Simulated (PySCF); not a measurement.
Calculation: PBE-D3(BJ)/def2-TZVPD // CAM-B3LYP-D3(BJ)/def2-TZVPD run with PySCF.

```python
import json, numpy as np
from pyscf import gto, dft
from fastk import lowrank_exchange
atoms = """
Si    -1.165579    -0.005911    -0.070783
Si     1.165579     0.005911     0.070783
H     -1.700100    -1.318150     0.357277
H     -1.597470     0.248219    -1.463552
H     -1.738992     1.044389     0.800415
H      1.597469    -0.248223     1.463551
H      1.738992    -1.044386    -0.800419
H      1.700099     1.318151    -0.357273
"""
def scf(charge, spin, dm0=None):
    mol = gto.M(atom=atoms, basis='def2-tzvpd', ecp={}, charge=charge, spin=spin, verbose=4, max_memory=5040)
    mf = dft.KS(mol, xc='pbe').density_fit(auxbasis="def2-universal-jkfit")
    mf.disp = 'd3bj'
    mf.grids.level = 3
    mf.conv_tol = 1e-8
    mf.max_cycle = 60
    mf.kernel(dm0)
    if not mf.converged:
        mf = mf.newton().run(mf.mo_coeff, mf.mo_occ).undo_soscf()
    return mf
mf = scf(0, 0)
lowrank_exchange(mf)  # same exchange matrices as the stock routine, built faster for response steps
e, occ = np.ravel(mf.mo_energy), np.ravel(mf.mo_occ)
ev = 27.211386245988
occupied, empty = np.sort(e[occ > 0]) * ev, np.sort(e[occ == 0]) * ev
print("highest occupied levels (eV):", np.round(occupied[-6:], 3))
print("lowest empty levels (eV):", np.round(empty[:6], 3))
res = dict(converged=bool(mf.converged), energy=mf.e_tot, dispersion=float(mf.get_dispersion()) if mf.do_disp() else 0.0, nlc=bool(mf.do_nlc()), nao=mf.mol.nao, cycles=mf.cycles,
           occupied=occupied[-8:].tolist(), empty=empty[:8].tolist(), dipole=mf.dip_moment().tolist(), s2=float(mf.spin_square()[0]),
           mulliken=mf.mulliken_pop(verbose=3)[1].tolist(), meta_lowdin=mf.mulliken_meta(verbose=3)[1].tolist())
mf.grids = dft.gen_grid.Grids(mf.mol).set(level=1).build()  # coarser grid for the response steps
res["stable_to_uks"] = bool(mf.stability(internal=False, external=True, return_status=True)[3])
for singlet, n in ((True, 6), (False, 3)):
    td = mf.TDA(); td.singlet = singlet; td.nstates = n; td.conv_tol = 1e-4; td.kernel(); td.analyze(verbose=3)
    res["singlets" if singlet else "triplets"] = dict(e=(td.e * ev).tolist(), converged=np.ravel(td.converged).tolist(), f=td.oscillator_strength().tolist() if singlet else None)
json.dump(res, open("result.json", "w"))
```

Output (fastk is a local helper that only speeds up exchange builds; the second block of atomic charges is the meta-Löwdin one):

```
nuclear repulsion = 91.021478791454
number of shells = 60
number of NR pGTOs = 204
number of NR cGTOs = 140
basis = def2-tzvpd
ecp = {}

******** <class 'pyscf.df.df_jk.DFRKS'> ********
method = DFRKS
initial guess = minao
damping factor = 0
level_shift factor = 0
DIIS = <class 'pyscf.scf.diis.CDIIS'>
diis_start_cycle = 1
diis_space = 8
diis_damp = 0
SCF conv_tol = 1e-08
SCF conv_tol_grad = None
SCF max_cycles = 60
direct_scf = False
XC library pyscf.dft.libxc version 7.1.2
    S. Lehtola, C. Steigemann, M. J. T. Oliveira, and M. A. L. Marques,  SoftwareX 7, 1–5 (2018)
XC functionals = pbe
    J. P. Perdew, K. Burke, and M. Ernzerhof,  Phys. Rev. Lett. 77, 3865 (1996)
    J. P. Perdew, K. Burke, and M. Ernzerhof,  Phys. Rev. Lett. 78, 1396 (1997)
    J. P. Perdew, K. Burke, and M. Ernzerhof,  Phys. Rev. Lett. 77, 3865 (1996)
    J. P. Perdew, K. Burke, and M. Ernzerhof,  Phys. Rev. Lett. 78, 1396 (1997)
radial grids:
    Treutler-Ahlrichs [JCP 102, 346 (1995); DOI:10.1063/1.469408] (M4) radial grids

becke partition: Becke, JCP 88, 2547 (1988); DOI:10.1063/1.454033
grids dens level: 3
symmetrized grids: False
small_rho_cutoff = 0
Initial guess from minao.
tot grids = 97208
Calc dispersion correction with DFTD3.
Parameters: xc=pbe, version=d3bj, atm=False
init E= -582.008235568795
  HOMO = -0.30319675681177  LUMO = -0.0521795405575056  gap/eV = 6.83053
cycle= 1 E= -582.270641525879  delta_E= -0.262  |g|= 0.173  |ddm|=  1.9
  HOMO = -0.255973499895941  LUMO = -0.0130531146470278  gap/eV = 6.61020
cycle= 2 E= -582.276602455364  delta_E= -0.00596  |g|= 0.0739  |ddm|= 0.283
  HOMO = -0.265589263292714  LUMO = -0.021256224121432  gap/eV = 6.64864
cycle= 3 E= -582.277742925409  delta_E= -0.00114  |g|= 0.012  |ddm|= 0.0705
  HOMO = -0.268153406863259  LUMO = -0.0231246109986541  gap/eV = 6.66757
cycle= 4 E= -582.277791418584  delta_E= -4.85e-05  |g|= 0.00419  |ddm|= 0.0131
  HOMO = -0.267325228172528  LUMO = -0.0225501753602031  gap/eV = 6.66067
cycle= 5 E= -582.277798337464  delta_E= -6.92e-06  |g|= 0.001  |ddm|= 0.0058
  HOMO = -0.267463323503895  LUMO = -0.0226292217721775  gap/eV = 6.66228
cycle= 6 E= -582.277798643807  delta_E= -3.06e-07  |g|= 9.76e-05  |ddm|= 0.00143
  HOMO = -0.267446466992187  LUMO = -0.02261572970678  gap/eV = 6.66218
cycle= 7 E= -582.277798646939  delta_E= -3.13e-09  |g|= 7.55e-06  |ddm|= 9.14e-05
  HOMO = -0.267444571047651  LUMO = -0.0226149755451606  gap/eV = 6.66215
Extra cycle  E= -582.27779864694  delta_E= -1.93e-12  |g|= 5.95e-06  |ddm|= 1.58e-05
converged SCF energy = -582.27779864694
highest occupied levels (eV): [-12.471  -8.901  -8.901  -8.264  -8.264  -7.278]
lowest empty levels (eV): [-0.615 -0.615 -0.5   -0.467  0.243  0.243]
Calc dispersion correction with DFTD3.
Parameters: xc=pbe, version=d3bj, atm=False
Dipole moment(X, Y, Z, Debye):  0.00000,  0.00000,  0.00000
 ** Mulliken atomic charges  **
charge of    0Si =      0.04315
charge of    1Si =      0.04315
charge of    2H =     -0.01438
charge of    3H =     -0.01438
charge of    4H =     -0.01439
charge of    5H =     -0.01438
charge of    6H =     -0.01439
charge of    7H =     -0.01438
 ** Mulliken atomic charges  **
charge of    0Si =      0.18300
charge of    1Si =      0.18300
charge of    2H =     -0.06100
charge of    3H =     -0.06100
charge of    4H =     -0.06100
charge of    5H =     -0.06100
charge of    6H =     -0.06100
charge of    7H =     -0.06100
tot grids = 27656
rhf_real2complex: lowest eigs of H = [0.38667502 0.39377845 0.39385669]
<class 'pyscf.df.df_jk.DFRKS'> wavefunction is stable in the real -> complex stability analysis
rhf_external: lowest eigs of H = [0.19837921 0.19843763 0.21610219]
<class 'pyscf.df.df_jk.DFRKS'> wavefunction is stable in the RHF/RKS -> UHF/UKS stability analysis

******** <class 'pyscf.tdscf.rks.TDA'> for <class 'pyscf.df.df_jk.DFRKS'> ********
nstates = 6 singlet
deg_eia_thresh = 1.000e-03
wfnsym = None
conv_tol = 0.0001
eigh lindep = 1e-12
eigh level_shift = 0
eigh max_cycle = 100

Excitation energies (eV)
[6.93284334 7.11424024 7.11433256 7.15893213 7.52647886 7.52654108]

** Singlet excitation energies and oscillator strengths **
Excited State   1:      6.93284 eV    178.84 nm  f=0.0000
Excited State   2:      7.11424 eV    174.28 nm  f=0.0185
Excited State   3:      7.11433 eV    174.27 nm  f=0.0185
Excited State   4:      7.15893 eV    173.19 nm  f=0.3514
Excited State   5:      7.52648 eV    164.73 nm  f=0.0000
Excited State   6:      7.52654 eV    164.73 nm  f=0.0000

******** <class 'pyscf.tdscf.rks.TDA'> for <class 'pyscf.df.df_jk.DFRKS'> ********
nstates = 3 triplet
deg_eia_thresh = 1.000e-03
wfnsym = None
conv_tol = 0.0001
eigh lindep = 1e-12
eigh level_shift = 0
eigh max_cycle = 100

Excitation energies (eV)
[6.11389824 6.11422055 6.41803873]

** Triplet excitation energies and oscillator strengths **
Excited State   1:      6.11390 eV    202.79 nm  f=0.0000
Excited State   2:      6.11422 eV    202.78 nm  f=0.0000
Excited State   3:      6.41804 eV    193.18 nm  f=0.0000
```

Cost: about 40 core-seconds (a rough figure).
